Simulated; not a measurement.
**AlSiH (singlet): PBE0, B3LYP over a scan of the distance Si1–Al2, cc-pVTZ**

Aim: run AlSiH (singlet) with these functionals over a scan of the distance Si1–Al2, and hold them against the top wave-function level at the same points.

Computed with an electronic-structure code, Gaussian basis. Level: cc-pVTZ, all electrons in the functionals.

To be run: PBE0, B3LYP, at 2.158 Å; 2.421 Å; 2.647 Å; 2.864 Å; 3.191 Å; 3.629 Å; 4.219 Å; 4.863 Å; 5.826 Å; 7.135 Å; 9.137 Å.

22 further runs of the same task are left out: 4 for a known fault of the program, 1 for a mislabelled method, 12 that didn't finish, 5 set aside as unsound or not needed.

## (1) The geometry

The geometry derives from a PBE0/def2-TZVP stationary point (not a proven minimum). One bond is set to the value named and the two fragments are kept rigid.

3 atoms, charge 0, spin multiplicity 1.

Atoms are counted from 1 here; the program's logs count them from 0.

Bond lengths: Si1–Al2 2.647 Å, Si1–H3 1.545 Å. Angles: Al2–Si1–H3 78.2°.

Geometry (Å):

```
Si    0.00000   -0.06601    1.27771
Al    0.00000    0.01436   -1.36759
H     0.00000    1.45501    1.00660
```

No dispersion term is added. B3LYP takes the VWN-RPA correlation.

The geometry shown and the zero of energy belong to the point 2.647 Å. The yardstick, UCCSD(T), and other wave-function levels (R restricted, U unrestricted, valence and pair active spaces) come from earlier runs.

## (2) PBE0, 2.158 Å

Contents of in.yaml:

```yaml
crystal:
  periodic: [false, false, false]
  atoms:
    - {symbol: Si, position_ang: [0.000000, -0.058872, 1.042757]}
    - {symbol: Al, position_ang: [0.000000, 0.006659, -1.114248]}
    - {symbol: H, position_ang: [0.000000, 1.462151, 0.771646]}
basis:
  gaussian: {orbitals: cc-pVTZ}
magnetization: {spin_polarized: true, initial_magnetization: 0}
hamiltonian: {xc: {name: PBE0}}
output: {orbitals: {seedname: orbitals}}
```

Started as:

```
$ dft run in.yaml --threads 1 --pin off --events-out ev --progress --plain --max-ram 2393MiB
```

What it wrote:

```text
Functional definition: PBE0
  name "PBE0"
  cite "Adamo & Barone, J. Chem. Phys. 110, 6158 (1999) doi:10.1063/1.478522"
  cite "Perdew, Burke & Ernzerhof, Phys. Rev. Lett. 77, 3865 (1996) doi:10.1103/PhysRevLett.77.3865"
  parent pbe
  parameter a = 0.25
  parameter kappa = 0.804
  parameter beta = 0.06672455060314922
  exchange = (1 - a)*pbe_x(kappa = kappa, mu = beta*pi^2/3) + a*exact_x
  correlation = pbe_c(beta = beta)
629 factors; their error is unknown
mean field evaluation 1: about -14478.2959 eV, gradient 1.6e1 eV
mean field evaluation 2: about -14464.4137 eV, gradient 3.9e1 eV
mean field evaluation 4: about -14481.1065 eV, gradient 3.3e0 eV
mean field evaluation 8: about -14481.2662 eV, gradient 2.2e-2 eV
mean field evaluation 16: about -14481.3685 eV, gradient 6.9e-1 eV
mean field evaluation 32: about -14481.7654 eV, gradient 1.4e-2 eV
mean field evaluation 64: about -14481.2662 eV, gradient 5.7e-4 eV
mean field evaluation 96: about -14481.7654 eV, gradient 7.3e-6 eV
mean field -14481.76536620 eV, -532.1950611149 hartree, gradient 7.3e-6 eV, S^2 1.024765; 4 other end points of the search recorded, 0 dependent functions left out
reference -14481.76538854 eV, -532.1950619355 hartree; 14, 14 occupied and 68, 68 virtual orbitals, 629 factors
Total energy: -14481.76538854 eV, -532.1950619355 hartree
```

Run time: 6 s. Hardware: 1 thread of AMD EPYC 9R45, shared host.

From the report: ⟨S²⟩ of the determinant 1.025 (pure singlet: 0.00). The determinant is far from a pure spin state, so its energy mixes those of several spin states (harmless only where they are near-degenerate, as at dissociation).

## (3) PBE0, 2.421 Å

Contents of in.yaml:

```yaml
crystal:
  periodic: [false, false, false]
  atoms:
    - {symbol: Si, position_ang: [0.000000, -0.062715, 1.169246]}
    - {symbol: Al, position_ang: [0.000000, 0.010803, -1.250638]}
    - {symbol: H, position_ang: [0.000000, 1.458308, 0.898135]}
basis:
  gaussian: {orbitals: cc-pVTZ}
magnetization: {spin_polarized: true, initial_magnetization: 0}
hamiltonian: {xc: {name: PBE0}}
output: {orbitals: {seedname: orbitals}}
```

Same command.

What it wrote (excerpt; [...] marks lines left out):

```text
Functional definition: PBE0
  name "PBE0"
  cite "Adamo & Barone, J. Chem. Phys. 110, 6158 (1999) doi:10.1063/1.478522"
  cite "Perdew, Burke & Ernzerhof, Phys. Rev. Lett. 77, 3865 (1996) doi:10.1103/PhysRevLett.77.3865"
  parent pbe
[...]
629 factors; their error is unknown
[...]
mean field -14482.07260781 eV, -532.2063520358 hartree, gradient 8.0e-6 eV, S^2 1.027667; 5 other end points of the search recorded, 0 dependent functions left out
reference -14482.07263065 eV, -532.2063528748 hartree; 14, 14 occupied and 68, 68 virtual orbitals, 629 factors
Total energy: -14482.07263065 eV, -532.2063528748 hartree
```

Run time: 6 s. Hardware: 1 thread of AMD EPYC 9R45, shared host.

From the report: ⟨S²⟩ of the determinant 1.028 (pure singlet: 0.00). The determinant is far from a pure spin state, so its energy mixes those of several spin states (harmless only where they are near-degenerate, as at dissociation).

## (4) PBE0, 2.647 Å

Contents of in.yaml:

```yaml
crystal:
  periodic: [false, false, false]
  atoms:
    - {symbol: Si, position_ang: [0.000000, -0.066010, 1.277710]}
    - {symbol: Al, position_ang: [0.000000, 0.014356, -1.367591]}
    - {symbol: H, position_ang: [0.000000, 1.455013, 1.006599]}
basis:
  gaussian: {orbitals: cc-pVTZ}
magnetization: {spin_polarized: true, initial_magnetization: 0}
hamiltonian: {xc: {name: PBE0}}
output: {orbitals: {seedname: orbitals}}
```

The command is unchanged.

What it wrote (excerpt; [...] marks lines left out):

```text
Functional definition: PBE0
  name "PBE0"
  cite "Adamo & Barone, J. Chem. Phys. 110, 6158 (1999) doi:10.1063/1.478522"
  cite "Perdew, Burke & Ernzerhof, Phys. Rev. Lett. 77, 3865 (1996) doi:10.1103/PhysRevLett.77.3865"
  parent pbe
[...]
629 factors; their error is unknown
[...]
mean field -14481.93042038 eV, -532.2011267441 hartree, gradient 2.5e-6 eV, S^2 1.008386; 10 other end points of the search recorded, 0 dependent functions left out
reference -14481.93044339 eV, -532.2011275896 hartree; 14, 14 occupied and 68, 68 virtual orbitals, 629 factors
Total energy: -14481.93044339 eV, -532.2011275896 hartree
```

Wall time 8 s (1 thread of AMD EPYC 9R45, shared host).

From the report: ⟨S²⟩ of the determinant 1.008 (pure singlet: 0.00). The determinant is far from a pure spin state, so its energy mixes those of several spin states (harmless only where they are near-degenerate, as at dissociation).

## (5) PBE0, 2.864 Å

Contents of in.yaml:

```yaml
crystal:
  periodic: [false, false, false]
  atoms:
    - {symbol: Si, position_ang: [0.000000, -0.069187, 1.382306]}
    - {symbol: Al, position_ang: [0.000000, 0.017783, -1.480374]}
    - {symbol: H, position_ang: [0.000000, 1.451836, 1.111195]}
basis:
  gaussian: {orbitals: cc-pVTZ}
magnetization: {spin_polarized: true, initial_magnetization: 0}
hamiltonian: {xc: {name: PBE0}}
output: {orbitals: {seedname: orbitals}}
```

Launched as before.

What it wrote (excerpt; [...] marks lines left out):

```text
Functional definition: PBE0
  name "PBE0"
  cite "Adamo & Barone, J. Chem. Phys. 110, 6158 (1999) doi:10.1063/1.478522"
  cite "Perdew, Burke & Ernzerhof, Phys. Rev. Lett. 77, 3865 (1996) doi:10.1103/PhysRevLett.77.3865"
  parent pbe
[...]
629 factors; their error is unknown
[...]
mean field -14481.69776114 eV, -532.1925766744 hartree, gradient 6.3e-6 eV, S^2 0.941368; 9 other end points of the search recorded, 0 dependent functions left out
reference -14481.69778446 eV, -532.1925775317 hartree; 14, 14 occupied and 68, 68 virtual orbitals, 629 factors
Total energy: -14481.69778446 eV, -532.1925775317 hartree
```

It took 6 s on 1 thread of AMD EPYC 9R45, shared host.

From the report: ⟨S²⟩ of the determinant 0.941 (pure singlet: 0.00). The determinant is far from a pure spin state, so its energy mixes those of several spin states (harmless only where they are near-degenerate, as at dissociation).

From 2.647 Å: +22.4 kJ/mol.

## (6) PBE0, 3.191 Å

Contents of in.yaml:

```yaml
crystal:
  periodic: [false, false, false]
  atoms:
    - {symbol: Si, position_ang: [0.000000, -0.073965, 1.539575]}
    - {symbol: Al, position_ang: [0.000000, 0.022935, -1.649953]}
    - {symbol: H, position_ang: [0.000000, 1.447058, 1.268464]}
basis:
  gaussian: {orbitals: cc-pVTZ}
magnetization: {spin_polarized: true, initial_magnetization: 0}
hamiltonian: {xc: {name: PBE0}}
output: {forces: true, orbitals: {seedname: orbitals}}
```

Same command.

What it wrote (excerpt; [...] marks lines left out):

```text
Functional definition: PBE0
  name "PBE0"
  cite "Adamo & Barone, J. Chem. Phys. 110, 6158 (1999) doi:10.1063/1.478522"
  cite "Perdew, Burke & Ernzerhof, Phys. Rev. Lett. 77, 3865 (1996) doi:10.1103/PhysRevLett.77.3865"
  parent pbe
[...]
629 factors; their error is unknown
[...]
mean field -14481.27181494 eV, -532.1769234405 hartree, gradient 1.0e-5 eV, S^2 0.855948; 11 other end points of the search recorded, 0 dependent functions left out
[...]
reference -14481.27183884 eV, -532.1769243187 hartree; 14, 14 occupied and 68, 68 virtual orbitals, 629 factors
Total energy: -14481.27183884 eV, -532.1769243187 hartree
Atom 0 at     0.000000    -0.073965     1.539575 Å, force     0.000000     0.054952    -1.410543 eV/Å
Atom 1 at     0.000000     0.022935    -1.649953 Å, force    -0.000000    -0.079164     1.333829 eV/Å
Atom 2 at     0.000000     1.447058     1.268464 Å, force     0.000000     0.024212     0.076715 eV/Å
Dipole moment:    -0.000000     0.007089    -0.574976 e Å
```

It took 7 s on 1 thread of AMD EPYC 9R45, shared host.

From the report: ⟨S²⟩ of the determinant 0.856 (pure singlet: 0.00). The determinant is far from a pure spin state, so its energy mixes those of several spin states (harmless only where they are near-degenerate, as at dissociation).

From 2.647 Å: +63.5 kJ/mol.

## (7) PBE0, 3.629 Å

Contents of in.yaml:

```yaml
crystal:
  periodic: [false, false, false]
  atoms:
    - {symbol: Si, position_ang: [0.000000, -0.080365, 1.750230]}
    - {symbol: Al, position_ang: [0.000000, 0.029835, -1.877096]}
    - {symbol: H, position_ang: [0.000000, 1.440658, 1.479119]}
basis:
  gaussian: {orbitals: cc-pVTZ}
magnetization: {spin_polarized: true, initial_magnetization: 0}
hamiltonian: {xc: {name: PBE0}}
output: {forces: true, orbitals: {seedname: orbitals}}
```

The command is unchanged.

What it wrote (excerpt; [...] marks lines left out):

```text
Functional definition: PBE0
  name "PBE0"
  cite "Adamo & Barone, J. Chem. Phys. 110, 6158 (1999) doi:10.1063/1.478522"
  cite "Perdew, Burke & Ernzerhof, Phys. Rev. Lett. 77, 3865 (1996) doi:10.1103/PhysRevLett.77.3865"
  parent pbe
[...]
629 factors; their error is unknown
[...]
mean field -14480.70905732 eV, -532.1562424794 hartree, gradient 3.3e-7 eV, S^2 0.807886; 9 other end points of the search recorded, 0 dependent functions left out
[...]
reference -14480.70908212 eV, -532.1562433909 hartree; 14, 14 occupied and 68, 68 virtual orbitals, 629 factors
Total energy: -14480.70908212 eV, -532.1562433909 hartree
Atom 0 at     0.000000    -0.080365     1.750230 Å, force    -0.000000     0.090383    -1.300750 eV/Å
Atom 1 at     0.000000     0.029835    -1.877096 Å, force     0.000000    -0.076827     1.202221 eV/Å
Atom 2 at     0.000000     1.440658     1.479119 Å, force    -0.000000    -0.013556     0.098529 eV/Å
Dipole moment:    -0.000000     0.028812    -0.736307 e Å
```

It took 9 s on 1 thread of AMD EPYC 9R45, shared host.

From the report: ⟨S²⟩ of the determinant 0.808 (pure singlet: 0.00). The determinant is far from a pure spin state, so its energy mixes those of several spin states (harmless only where they are near-degenerate, as at dissociation).

From 2.647 Å: +117.8 kJ/mol.

Orbitals, density, ELF and potential are computed afterwards from the orbital file.

Frontier orbitals at PBE0/cc-pVTZ (alpha spin), with the share of their density that lies nearest to each atom:

```csv
orbital,energy (eV),lies on
HOMO-1,-6.93,Si1 62 %; H3 37 %
HOMO,-4.71,Si1 53 %; Al2 36 %; H3 11 %
LUMO,-2.45,Al2 66 %; Si1 28 %; H3 7 %
```

ELF in a plane through or near 3 of the atoms.

Values, 10 rows by 14 columns:
```
0.00 0.00 0.00 0.00 0.00 0.00 0.01 0.03 0.07 0.11 0.04 0.00 0.00 0.00
0.00 0.00 0.00 0.00 0.01 0.05 0.18 0.41 0.72 0.80 0.65 0.20 0.00 0.00
0.00 0.07 0.30 0.25 0.19 0.26 0.52 0.84 0.93 0.95 0.94 0.68 0.06 0.01
0.08 0.74 0.92 0.78 0.61 0.71 0.71 0.88 0.37 0.14 0.94 0.78 0.17 0.01
0.31 0.95 0.95 0.12 0.13 0.82 0.74 0.70 0.59 0.36 0.78 0.59 0.11 0.00
0.45 0.98 0.93 0.60 0.70 0.58 0.56 0.48 0.83 0.88 0.51 0.17 0.03 0.00
0.29 0.95 0.98 0.55 0.30 0.63 0.19 0.55 1.00 1.00 0.73 0.07 0.00 0.00
0.04 0.59 0.92 0.92 0.64 0.17 0.04 0.37 0.98 0.99 0.68 0.03 0.00 0.00
0.00 0.04 0.20 0.27 0.08 0.01 0.00 0.05 0.45 0.50 0.08 0.00 0.00 0.00
0.00 0.00 0.00 0.00 0.00 0.00 0.00 0.00 0.00 0.00 0.00 0.00 0.00 0.00
```
The map spans 9.9 Å across and 6.7 Å up, centred on the molecule. Atoms in the plane (x, y in Å): Si1 (1.2, 0.8), Al2 (-2.4, 0.0), H3 (1.2, -0.8).

log10 of the density (e/Å³) in the same plane.

Ten even steps from '0' (-4.0) to '9' (1.7):
```
0000000001111222222221100000
0000000111122223333322110000
0001111222223334444333221111
0112222223333444454443321111
1222333333344455555554322111
1223344444444556666554332111
2334455555545566787654432111
2334555555555567998654432111
2344556765555567998654432111
2345568986555556676554332111
2345568996555556666554322100
2345566765544456676553321000
2344555555544456676543321000
2334455554444445666543211000
2233444444333334554432210000
1223333333322334444332100000
1122222222212222332221000000
0111222221111112222110000000
0001111110000000111000000000
0000000000000000000000000000
```
The map spans 9.9 Å across and 6.7 Å up, centred on the molecule. Atoms in the plane (x, y in Å): Si1 (1.2, 0.8), Al2 (-2.4, 0.0), H3 (1.2, -0.8).

On the surface of density 0.002 e/bohr³ the electrostatic potential runs from -0.79 V near Si1 to 2.13 V near Al2.

The spin density lies nearest to Si1 56 % (both signs); Al2 34 % (both signs); H3 10 % (both signs).

## (8) PBE0, 4.219 Å

Contents of in.yaml:

```yaml
crystal:
  periodic: [false, false, false]
  atoms:
    - {symbol: Si, position_ang: [0.000000, -0.549713, 1.496055]}
    - {symbol: Al, position_ang: [0.000000, -0.421596, -2.720999]}
    - {symbol: H, position_ang: [0.000000, 0.971310, 1.224944]}
basis:
  gaussian: {orbitals: cc-pVTZ}
magnetization: {spin_polarized: true, initial_magnetization: 0}
hamiltonian: {xc: {name: PBE0}}
output: {orbitals: {seedname: orbitals}}
```

Same command.

What it wrote (excerpt; [...] marks lines left out):

```text
Functional definition: PBE0
  name "PBE0"
  cite "Adamo & Barone, J. Chem. Phys. 110, 6158 (1999) doi:10.1063/1.478522"
  cite "Perdew, Burke & Ernzerhof, Phys. Rev. Lett. 77, 3865 (1996) doi:10.1103/PhysRevLett.77.3865"
  parent pbe
[...]
629 factors; their error is unknown
[...]
mean field -14480.16473805 eV, -532.1362391153 hartree, gradient 6.3e-6 eV, S^2 0.964806; 15 other end points of the search recorded, 0 dependent functions left out
reference -14480.16476456 eV, -532.1362400893 hartree; 14, 14 occupied and 68, 68 virtual orbitals, 629 factors
Total energy: -14480.16476456 eV, -532.1362400893 hartree
```

Run time: 15 s. Hardware: 1 thread of AMD EPYC 9R45, shared host.

From the report: ⟨S²⟩ of the determinant 0.965 (pure singlet: 0.00). The determinant is far from a pure spin state, so its energy mixes those of several spin states (harmless only where they are near-degenerate, as at dissociation).

From 2.647 Å: +170.4 kJ/mol.

## (9) PBE0, 4.863 Å

Contents of in.yaml:

```yaml
crystal:
  periodic: [false, false, false]
  atoms:
    - {symbol: Si, position_ang: [0.000000, -0.556232, 1.710623]}
    - {symbol: Al, position_ang: [0.000000, -0.408559, -3.150135]}
    - {symbol: H, position_ang: [0.000000, 0.964791, 1.439512]}
basis:
  gaussian: {orbitals: cc-pVTZ}
magnetization: {spin_polarized: true, initial_magnetization: 0}
hamiltonian: {xc: {name: PBE0}}
output: {orbitals: {seedname: orbitals}}
```

The command is unchanged.

What it wrote (excerpt; [...] marks lines left out):

```text
Functional definition: PBE0
  name "PBE0"
  cite "Adamo & Barone, J. Chem. Phys. 110, 6158 (1999) doi:10.1063/1.478522"
  cite "Perdew, Burke & Ernzerhof, Phys. Rev. Lett. 77, 3865 (1996) doi:10.1103/PhysRevLett.77.3865"
  parent pbe
[...]
629 factors; their error is unknown
[...]
mean field -14479.92826255 eV, -532.1275488007 hartree, gradient 4.5e-6 eV, S^2 1.014334; 11 other end points of the search recorded, 0 dependent functions left out
reference -14479.92829042 eV, -532.1275498250 hartree; 14, 14 occupied and 68, 68 virtual orbitals, 629 factors
Total energy: -14479.92829042 eV, -532.1275498250 hartree
```

Wall time 9.5 s (1 thread of AMD EPYC 9R45, shared host).

From the report: ⟨S²⟩ of the determinant 1.014 (pure singlet: 0.00). The determinant is far from a pure spin state, so its energy mixes those of several spin states (harmless only where they are near-degenerate, as at dissociation).

From 2.647 Å: +193.2 kJ/mol.

## (10) PBE0, 5.826 Å

Contents of in.yaml:

```yaml
crystal:
  periodic: [false, false, false]
  atoms:
    - {symbol: Si, position_ang: [0.000000, -0.565980, 2.031475]}
    - {symbol: Al, position_ang: [0.000000, -0.389064, -3.791838]}
    - {symbol: H, position_ang: [0.000000, 0.955043, 1.760364]}
basis:
  gaussian: {orbitals: cc-pVTZ}
magnetization: {spin_polarized: true, initial_magnetization: 0}
hamiltonian: {xc: {name: PBE0}}
output: {forces: true, orbitals: {seedname: orbitals}}
```

Same command.

What it wrote (excerpt; [...] marks lines left out):

```text
Functional definition: PBE0
  name "PBE0"
  cite "Adamo & Barone, J. Chem. Phys. 110, 6158 (1999) doi:10.1063/1.478522"
  cite "Perdew, Burke & Ernzerhof, Phys. Rev. Lett. 77, 3865 (1996) doi:10.1103/PhysRevLett.77.3865"
  parent pbe
[...]
629 factors; their error is unknown
[...]
mean field -14479.78787747 eV, -532.1223897443 hartree, gradient 1.9e-8 eV, S^2 1.014062; 10 other end points of the search recorded, 0 dependent functions left out
[...]
reference -14479.78790787 eV, -532.1223908613 hartree; 14, 14 occupied and 68, 68 virtual orbitals, 629 factors
Total energy: -14479.78790787 eV, -532.1223908613 hartree
Atom 0 at     0.000000    -0.565980     2.031475 Å, force     0.000000     0.125350    -0.103716 eV/Å
Atom 1 at     0.000000    -0.389064    -3.791838 Å, force     0.000000    -0.004007     0.075530 eV/Å
Atom 2 at     0.000000     0.955043     1.760364 Å, force    -0.000000    -0.121342     0.028186 eV/Å
Dipole moment:    -0.000000     0.033858    -0.315813 e Å
```

It took 12 s on 1 thread of AMD EPYC 9R45, shared host.

From the report: ⟨S²⟩ of the determinant 1.014 (pure singlet: 0.00). The determinant is far from a pure spin state, so its energy mixes those of several spin states (harmless only where they are near-degenerate, as at dissociation).

From 2.647 Å: +206.7 kJ/mol.

## (11) PBE0, 7.135 Å

Contents of in.yaml:

```yaml
crystal:
  periodic: [false, false, false]
  atoms:
    - {symbol: Si, position_ang: [0.000000, -0.579230, 2.467607]}
    - {symbol: Al, position_ang: [0.000000, -0.362564, -4.664103]}
    - {symbol: H, position_ang: [0.000000, 0.941793, 2.196496]}
basis:
  gaussian: {orbitals: cc-pVTZ}
magnetization: {spin_polarized: true, initial_magnetization: 0}
hamiltonian: {xc: {name: PBE0}}
output: {forces: true, orbitals: {seedname: orbitals}}
```

Launched as before.

What it wrote (excerpt; [...] marks lines left out):

```text
Functional definition: PBE0
  name "PBE0"
  cite "Adamo & Barone, J. Chem. Phys. 110, 6158 (1999) doi:10.1063/1.478522"
  cite "Perdew, Burke & Ernzerhof, Phys. Rev. Lett. 77, 3865 (1996) doi:10.1103/PhysRevLett.77.3865"
  parent pbe
[...]
629 factors; their error is unknown
[...]
mean field -14479.74098854 eV, -532.1206666080 hartree, gradient 5.3e-10 eV, S^2 1.014334; 8 other end points of the search recorded, 0 dependent functions left out
[...]
reference -14479.74101976 eV, -532.1206677553 hartree; 14, 14 occupied and 68, 68 virtual orbitals, 629 factors
Total energy: -14479.74101976 eV, -532.1206677553 hartree
Atom 0 at     0.000000    -0.579230     2.467607 Å, force     0.000000     0.136556    -0.038516 eV/Å
Atom 1 at     0.000000    -0.362564    -4.664103 Å, force    -0.000000    -0.000678     0.012965 eV/Å
Atom 2 at     0.000000     0.941793     2.196496 Å, force     0.000000    -0.135878     0.025551 eV/Å
Dipole moment:     0.000000     0.028385    -0.065698 e Å
```

Run time: 19 s. Hardware: 1 thread of AMD EPYC 9R45, shared host.

From the report: ⟨S²⟩ of the determinant 1.014 (pure singlet: 0.00). The determinant is far from a pure spin state, so its energy mixes those of several spin states (harmless only where they are near-degenerate, as at dissociation).

From 2.647 Å: +211.2 kJ/mol.

## (12) PBE0, 9.137 Å

Contents of in.yaml:

```yaml
crystal:
  periodic: [false, false, false]
  atoms:
    - {symbol: Si, position_ang: [0.000000, -0.599494, 3.134632]}
    - {symbol: Al, position_ang: [0.000000, -0.322034, -5.998154]}
    - {symbol: H, position_ang: [0.000000, 0.921529, 2.863521]}
basis:
  gaussian: {orbitals: cc-pVTZ}
magnetization: {spin_polarized: true, initial_magnetization: 0}
hamiltonian: {xc: {name: PBE0}}
output: {orbitals: {seedname: orbitals}}
```

The command is unchanged.

What it wrote (excerpt; [...] marks lines left out):

```text
Functional definition: PBE0
  name "PBE0"
  cite "Adamo & Barone, J. Chem. Phys. 110, 6158 (1999) doi:10.1063/1.478522"
  cite "Perdew, Burke & Ernzerhof, Phys. Rev. Lett. 77, 3865 (1996) doi:10.1103/PhysRevLett.77.3865"
  parent pbe
[...]
629 factors; their error is unknown
[...]
mean field -14479.73198864 eV, -532.1203358676 hartree, gradient 8.3e-6 eV, S^2 1.014383; 9 other end points of the search recorded, 0 dependent functions left out
reference -14479.73202499 eV, -532.1203372036 hartree; 14, 14 occupied and 68, 68 virtual orbitals, 629 factors
Total energy: -14479.73202499 eV, -532.1203372036 hartree
```

It took 12 s on 1 thread of AMD EPYC 9R45, shared host.

From the report: ⟨S²⟩ of the determinant 1.014 (pure singlet: 0.00). The determinant is far from a pure spin state, so its energy mixes those of several spin states (harmless only where they are near-degenerate, as at dissociation).

From 2.647 Å: +212.1 kJ/mol.

[end of part 1 of 2]
